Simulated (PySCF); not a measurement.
# C₂H₇P: fields and orbitals

For C₂H₇P, the scripts below analyse its density (charges, bond critical points, surface potential), see where an electron leaves and enters and measure its response to a uniform field.

Program: PySCF 2.14.0. Level of theory: levels as typed in each script, gas phase, geometry from GFN2-xTB. These are calculated values, not measurements.

## (1) Starting geometry

SMILES `CPC`, 10 atoms, charge 0, spin multiplicity 1.

Bond lengths: C1–P2 1.853 Å, C1–H4 1.088 Å, C1–H5 1.089 Å, C1–H6 1.089 Å, P2–C3 1.853 Å, P2–H7 1.403 Å, C3–H8 1.088 Å, C3–H9 1.089 Å, C3–H10 1.089 Å. Angles: P2–C1–H4 109.0°, P2–C1–H5 111.5°, P2–C1–H6 108.9°, H4–C1–H5 109.6°, H4–C1–H6 108.4°, H5–C1–H6 109.4°, C1–P2–C3 98.4°, C1–P2–H7 95.3°, C3–P2–H7 95.3°, P2–C3–H8 109.0°, P2–C3–H9 108.9°, P2–C3–H10 111.5°, H8–C3–H9 108.4°, H8–C3–H10 109.6°, H9–C3–H10 109.4°.

Coordinates:

| atom | x (Å) | y (Å) | z (Å) |
| --- | --- | --- | --- |
| C1 | -1.4023 | 0.5355 | -0.0170 |
| P2 | 0.0001 | -0.6689 | 0.1085 |
| C3 | 1.4022 | 0.5356 | -0.0170 |
| H4 | -2.3289 | -0.0142 | -0.1684 |
| H5 | -1.2552 | 1.2361 | -0.8371 |
| H6 | -1.4784 | 1.0861 | 0.9199 |
| H7 | 0.0002 | -1.0095 | -1.2521 |
| H8 | 2.3289 | -0.0140 | -0.1684 |
| H9 | 1.4782 | 1.0862 | 0.9199 |
| H10 | 1.2550 | 1.2362 | -0.8371 |

## (2) Density, bond paths and surface potential (B3LYP/def2-svpd)

Input file input.py:

```python
import numpy as np
from pyscf import gto, scf, dft
from pyscf.scf import atom_ks, atom_hf
from scipy.linalg import block_diag

def solve(mol, dm0=None, hcore=None):
    mf = (dft.UKS if mol.spin else dft.RKS)(mol, xc='b3lyp')
    mf.grids.level = 3
    mf = mf.density_fit(auxbasis='def2-universal-jkfit')
    mf.conv_tol, mf.max_cycle = 1e-8, 80
    if hcore is not None:
        mf.get_hcore = lambda *args: hcore
    mf.kernel(dm0)
    if not mf.converged:
        mf = mf.newton().run(mf.mo_coeff, mf.mo_occ, max_cycle=30)
    assert mf.converged, 'SCF not converged'
    return mf

mol = gto.M(atom='''
C     -1.40235     0.53547    -0.01698
P      0.00007    -0.66888     0.10847
C      1.40222     0.53557    -0.01698
H     -2.32893    -0.01417    -0.16841
H     -1.25521     1.23614    -0.83709
H     -1.47835     1.08609     0.91987
H      0.00016    -1.00952    -1.25212
H      2.32885    -0.01399    -0.16840
H      1.47818     1.08621     0.91988
H      1.25503     1.23624    -0.83709
''', basis='def2-svpd', charge=0, spin=0, verbose=4)
mf = solve(mol)
mf.analyze()
# spherically averaged free atoms, for the promolecule
atm = atom_ks.get_atm_nrks(mol, xc='b3lyp')
pro = block_diag(*[(atm[a[0]][2] * atm[a[0]][3]) @ atm[a[0]][2].T for a in mol._atom])
np.savez('result.npz', e=mf.e_tot, c=mf.mo_coeff, occ=mf.mo_occ, eps=mf.mo_energy, pro=pro, dip=mf.dip_moment(verbose=0), s2=mf.spin_square()[0])
```

Run with:

```bash
> OMP_NUM_THREADS=1 python input.py
```

## (4) Removing and adding an electron (B3LYP/def2-svpd)

Changes to input.py since step 2:

```diff
@@ -31,3 +31,12 @@
 mf = solve(mol)
-mf.analyze()
+out = dict(e0=mf.e_tot, dm0=mf.make_rdm1(), c=mf.mo_coeff, occ=mf.mo_occ, eps=mf.mo_energy)
+for name, dq, spin in [('cation', 1, 1)]:
+    ion = mol.copy().set(charge=mol.charge + dq, spin=spin).build()
+    mi = solve(ion)
+    if spin and dq > 0 and mol.nao < 130:
+        c, _, stable, _ = mi.stability(return_status=True)
+        if not stable:
+            mi = solve(ion, mi.make_rdm1(c, mi.mo_occ))
+    print(name, 'vertical energy change / eV', (mi.e_tot - mf.e_tot) * 27.211386)
+    out.update({'e_' + name: mi.e_tot, 'dm_' + name: mi.make_rdm1(), 's2_' + name: mi.spin_square()[0], 'eps_' + name: mi.mo_energy, 'occ_' + name: mi.mo_occ})
 # spherically averaged free atoms, for the promolecule
@@ -35,2 +44,2 @@
 pro = block_diag(*[(atm[a[0]][2] * atm[a[0]][3]) @ atm[a[0]][2].T for a in mol._atom])
-np.savez('result.npz', e=mf.e_tot, c=mf.mo_coeff, occ=mf.mo_occ, eps=mf.mo_energy, pro=pro, dip=mf.dip_moment(verbose=0), s2=mf.spin_square()[0])
+np.savez('result.npz', pro=pro, **out)
```

## (6) Response to an electric field (B3LYP/def2-svpd)

Input file input.py:

```python
import numpy as np
from pyscf import gto, scf, dft
from pyscf.scf import atom_ks, atom_hf
from scipy.linalg import block_diag

def solve(mol, dm0=None, hcore=None):
    mf = (dft.UKS if mol.spin else dft.RKS)(mol, xc='b3lyp')
    mf.grids.level = 3
    mf = mf.density_fit(auxbasis='def2-universal-jkfit')
    mf.conv_tol, mf.max_cycle = 1e-8, 80
    if hcore is not None:
        mf.get_hcore = lambda *args: hcore
    mf.kernel(dm0)
    if not mf.converged:
        mf = mf.newton().run(mf.mo_coeff, mf.mo_occ, max_cycle=30)
    assert mf.converged, 'SCF not converged'
    return mf

mol = gto.M(atom='''
C     -1.40235     0.53547    -0.01698
P      0.00007    -0.66888     0.10847
C      1.40222     0.53557    -0.01698
H     -2.32893    -0.01417    -0.16841
H     -1.25521     1.23614    -0.83709
H     -1.47835     1.08609     0.91987
H      0.00016    -1.00952    -1.25212
H      2.32885    -0.01399    -0.16840
H      1.47818     1.08621     0.91988
H      1.25503     1.23624    -0.83709
''', basis='def2-svpd', charge=0, spin=0, verbose=4)
field = np.array([0.004, 0.0, 0.0])  # atomic units
mol.set_common_orig(mol.atom_charges() @ mol.atom_coords() / mol.atom_charges().sum())
mf = solve(mol)
out = dict(dm0=mf.make_rdm1(), d0=mf.dip_moment(unit='AU'), e0=mf.e_tot)
for name, sign in (('p', 1), ('m', -1)):
    h = mf.get_hcore() + sign * np.einsum('x,xij->ij', field, mol.intor('int1e_r'))
    mi = solve(mol, mf.make_rdm1(), h)
    out.update({'dm' + name: mi.make_rdm1(), 'd' + name: mi.dip_moment(unit='AU'), 'e' + name: mi.e_tot})
# spherically averaged free atoms, for the promolecule
atm = atom_ks.get_atm_nrks(mol, xc='b3lyp')
pro = block_diag(*[(atm[a[0]][2] * atm[a[0]][3]) @ atm[a[0]][2].T for a in mol._atom])
np.savez('result.npz', pro=pro, **out)
```

(Steps that only read results are left out.)

Before running it: what results should come out? Wanted: dipole moment; HOMO, LUMO; vertical ionisation energy; polarisability along the field.

As calculated:

| quantity | value |
| --- | --- |
| dipole moment (B3LYP/def2-svpd) | 1.23 D |
| HOMO, LUMO (B3LYP/def2-svpd) | -6.58, 0.26 eV |
| vertical ionisation energy (B3LYP/def2-svpd) | 9.08 eV |
| polarisability along the field (B3LYP/def2-svpd) | 60.0 bohr³ |

**Reading.** At B3LYP/def2-svpd: The highest Hirshfeld charge is on P2 (+0.12 e), the lowest on C1 and C3 (−0.15 e). Against the measured dipole moment of C2H7P, 1.23 D (NIST CCCBDB Release 22 (SRD 101), experimental dipoles), the calculated 1.23 D is off by 0.00 D. The geometry is from GFN2-xTB, and vibration is left out. The ionisation energy from two SCF runs, 9.08 eV, lies 2.5 eV above −ε(HOMO) = 6.58 eV of the same level, B3LYP/def2-svpd, since self-interaction lifts this functional's HOMO. All values hold at the given geometry, in the gas phase.

**Sources of the measured values.**

NIST CCCBDB Release 22 (SRD 101), experimental dipoles reports, for the gas of C2H7P: dipole moment 1.23 D.

Timing: 3 timed runs behind this (inputs of 10 atoms) needed 8.7 s to 2 min of wall time each, on one thread of AMD EPYC 7R43 (Zen 3). The hosts were shared, so the times are rough.
